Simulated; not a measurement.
hcp Zr was calculated with HSE06 (PAW).

Settings: plane-wave cutoff 520 eV, 12×12×6 k mesh (along the axes of the cell as run), Fermi–Dirac smearing of the program's default width, scalar-relativistic PAW data made under PBE.

Computed at the level's own relaxed cell.

```yaml
crystal:
  lattice:
    - [3.24816, 0.00000, 0.00000]
    - [-1.62408, 2.81299, 0.00000]
    - [0.00000, 0.00000, 5.14168]
  atoms:
    - { symbol: Zr, position: [0.66667, 0.33333, 0.75000] }
    - { symbol: Zr, position: [0.33333, 0.66667, 0.25000] }
```

Q: Give the elastic tensor (Voigt notation, GPa, ions relaxed, in the Cartesian axes of the cell as printed).

A: 
```
  164.3    68.2    61.5     0.0     0.0     0.0
   68.2   164.3    61.5     0.0     0.0     0.0
   61.5    61.5   173.5     0.0     0.0     0.0
    0.0     0.0     0.0    44.7     0.0     0.0
    0.0     0.0     0.0     0.0    44.7     0.0
    0.0     0.0     0.0     0.0     0.0    48.0
```

Measured, for comparison: elastic constant C11 155 GPa, elastic constant C12 67.2 GPa, elastic constant C44 36.3 GPa, elastic constant C33 172 GPa (4 K, not corrected to a static lattice; as tabulated in Clouet (2012), arXiv:1210.1082). Computed less measured: elastic constant C11 +6 %, elastic constant C12 +1.5 %, elastic constant C44 +23 %, elastic constant C33 about +1 %. A static lattice is as a rule a little smaller and stiffer than an uncorrected measurement, which can account for part of this in the elastic constant C11, elastic constant C12, elastic constant C33.

Note: hybrids on metals are sensitive to the k mesh.

The computed numbers hold no vibrational or temperature effects.
